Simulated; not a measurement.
# SiHCl₂ (doublet): geometry optimisation

Where does this start of SiHCl₂ (doublet) end when it is relaxed?

The runs use an electronic-structure code, Gaussian basis; UKS PBE0/def2-TZVP.

## (1) Starting geometry

4 atoms, charge 0, spin multiplicity 2.

Atoms are counted from 1 here; the program's logs count them from 0.

Bond lengths: Si1–Cl2 2.022 Å, Si1–Cl3 2.022 Å, Si1–H4 1.451 Å. Angles: Cl2–Si1–Cl3 110.0°, Cl2–Si1–H4 110.1°, Cl3–Si1–H4 110.1°.

As a file:

```
Si   -0.3269   -0.5767   -0.4716
Cl    1.5835   -0.5658    0.1909
Cl   -1.2959    1.0731    0.1830
H    -1.0085   -1.7720   -0.0100
```

The start was built by rule and, where that kept it together, relaxed with GFN2-xTB. Sticks and bond lists go by distance. 

## (2) Relaxation

File in.yaml:

```yaml
crystal:
  periodic: [false, false, false]
  atoms:
    - {symbol: Si, position_ang: [-0.326932, -0.576664, -0.471567]}
    - {symbol: Cl, position_ang: [1.583523, -0.565849, 0.190886]}
    - {symbol: Cl, position_ang: [-1.295857, 1.073053, 0.182970]}
    - {symbol: H, position_ang: [-1.008541, -1.771951, -0.010030]}
basis:
  gaussian: {orbitals: def2-TZVP}
magnetization: {spin_polarized: true, initial_magnetization: 1}
hamiltonian: {xc: pbe0}
relax: {f_tol: 0.004, max_steps: 80}
```

The run is started by

```sh
dft run in.yaml --threads 1 --pin off --events-out ev --progress --plain --max-ram 2176MiB
```

Log:

```text
Functional definition: PBE0
  name "PBE0"
  cite "Adamo & Barone, J. Chem. Phys. 110, 6158 (1999) doi:10.1063/1.478522"
  cite "Perdew, Burke & Ernzerhof, Phys. Rev. Lett. 77, 3865 (1996) doi:10.1103/PhysRevLett.77.3865"
  parent pbe
  parameter a = 0.25
  parameter kappa = 0.804
  parameter beta = 0.06672455060314922
  exchange = (1 - a)*pbe_x(kappa = kappa, mu = beta*pi^2/3) + a*exact_x
  correlation = pbe_c(beta = beta)
848 factors; their error is unknown
mean field evaluation 1: about -32929.4557 eV, gradient 9.1e0 eV
mean field evaluation 2: about -32929.7571 eV, gradient 6.9e0 eV
mean field evaluation 4: about -32929.9345 eV, gradient 4.5e-1 eV
mean field evaluation 8: about -32930.0440 eV, gradient 9.2e-2 eV
mean field evaluation 16: about -32930.0441 eV, gradient 7.4e-5 eV
mean field -32930.04405008 eV, -1210.1567980549 hartree, gradient 7.4e-5 eV, S^2 0.752253; 0 other end points of the search recorded, 0 dependent functions left out
the calculation of the forces begins
reference -32930.04407665 eV, -1210.1567990314 hartree; 25, 24 occupied and 92, 93 virtual orbitals, 848 factors
relax step   1: F+E_penalty+E_count = -32930.04405008 eV  Δ(F+E_penalty+E_count) = +0.000e0 eV  max|allowed force component| = 7.673e-1 eV/Å  Δτ_max = 0.0000 Å  (29 SCF iters, accepted)
these checks for a lower state are left out or cut short: starts, cluster_reference, orbital_swaps, neighbouring_geometries, increment
848 factors; their error is unknown
mean field -32930.07325905 eV, -1210.1578714648 hartree, gradient 8.1e-5 eV, S^2 0.752442; 0 other end points of the search recorded, 0 dependent functions left out
the calculation of the forces begins
reference -32930.07328568 eV, -1210.1578724433 hartree; 25, 24 occupied and 92, 93 virtual orbitals, 848 factors
relax step   2: F+E_penalty+E_count = -32930.07325905 eV  Δ(F+E_penalty+E_count) = -2.921e-2 eV  max|allowed force component| = 1.825e-1 eV/Å  Δτ_max = 0.0499 Å  (29 SCF iters, accepted)
these checks for a lower state are left out or cut short: starts, cluster_reference, orbital_swaps, neighbouring_geometries, increment
848 factors; their error is unknown
mean field -32930.07555775 eV, -1210.1579559402 hartree, gradient 5.9e-5 eV, S^2 0.752426; 0 other end points of the search recorded, 0 dependent functions left out
the calculation of the forces begins
reference -32930.07558441 eV, -1210.1579569201 hartree; 25, 24 occupied and 92, 93 virtual orbitals, 848 factors
relax step   3: F+E_penalty+E_count = -32930.07555775 eV  Δ(F+E_penalty+E_count) = -2.299e-3 eV  max|allowed force component| = 2.688e-2 eV/Å  Δτ_max = 0.0209 Å  (29 SCF iters, accepted)
these checks for a lower state are left out or cut short: starts, cluster_reference, orbital_swaps, neighbouring_geometries, increment
848 factors; their error is unknown
mean field evaluation 32: about -32930.0757 eV, gradient 1.0e-4 eV
mean field -32930.07565612 eV, -1210.1579595555 hartree, gradient 1.4e-5 eV, S^2 0.752432; 0 other end points of the search recorded, 0 dependent functions left out
the calculation of the forces begins
reference -32930.07568277 eV, -1210.1579605349 hartree; 25, 24 occupied and 92, 93 virtual orbitals, 848 factors
relax step   4: F+E_penalty+E_count = -32930.07565612 eV  Δ(F+E_penalty+E_count) = -9.838e-5 eV  max|allowed force component| = 1.552e-3 eV/Å  Δτ_max = 0.0030 Å  (26 SCF iters, accepted)
848 factors; their error is unknown
mean field -32930.07565612 eV, -1210.1579595555 hartree, gradient 1.4e-5 eV, S^2 0.752432; 1 other end points of the search recorded, 0 dependent functions left out
the calculation of the forces begins
reference -32930.07568277 eV, -1210.1579605349 hartree; 25, 24 occupied and 92, 93 virtual orbitals, 848 factors
Total energy: -32930.07568277 eV, -1210.1579605349 hartree
Atom 0 at    -0.319509    -0.563802    -0.508640 Å, force    -0.000886    -0.001552     0.000868 eV/Å
Atom 1 at     1.601389    -0.581978     0.199751 Å, force     0.000959    -0.000226    -0.000037 eV/Å
Atom 2 at    -1.318884     1.080200     0.191722 Å, force    -0.000684     0.000709    -0.000041 eV/Å
Atom 3 at    -1.010803    -1.775832     0.009427 Å, force     0.000610     0.001069    -0.000791 eV/Å
Dipole moment:    -0.089683    -0.158069    -0.104690 e Å
```

Run time: 44 s. Hardware: 1 thread of Arm Neoverse N1, shared host; peak memory 0.28 GiB.

The steps of the relaxation:

```csv
step,energy from step 1 (eV),largest force component (eV/Å)
1,0.0000,0.7673
2,-0.0292,0.1825
3,-0.0315,0.0269
4,-0.0316,0.0016
```

Distances of close pairs at the start and the end, largest changes first:

```csv
bond,before (Å),after (Å),change (Å)
Si1–H4,1.451,1.488,+0.037
Si1–Cl3,2.022,2.047,+0.025
Si1–Cl2,2.022,2.047,+0.025
```

Mulliken charges at the end point, from the report:

```csv
atom,value (e)
Si1,0.38
Cl2,-0.20
Cl3,-0.20
H4,0.02
```

At the end: Bond lengths: Si1–Cl2 2.047 Å, Si1–Cl3 2.047 Å, Si1–H4 1.488 Å. Angles: Cl2–Si1–Cl3 110.3°, Cl2–Si1–H4 107.9°, Cl3–Si1–H4 107.9°.

## (3) Results

```
                  quantity           value
                     steps               4
             energy gained        0.032 eV
shift from the start (rms)         0.029 Å
              total energy  -32930.0757 eV
             dipole moment          1.01 D
                      ⟨S²⟩           0.752
```

**Reading.** The bonds of the start are those of the end. Si1–H4 went from 1.451 to 1.488 Å. No vibrations were run, so this is a stationary point, not a proven minimum, and this spin need not be the ground state's.
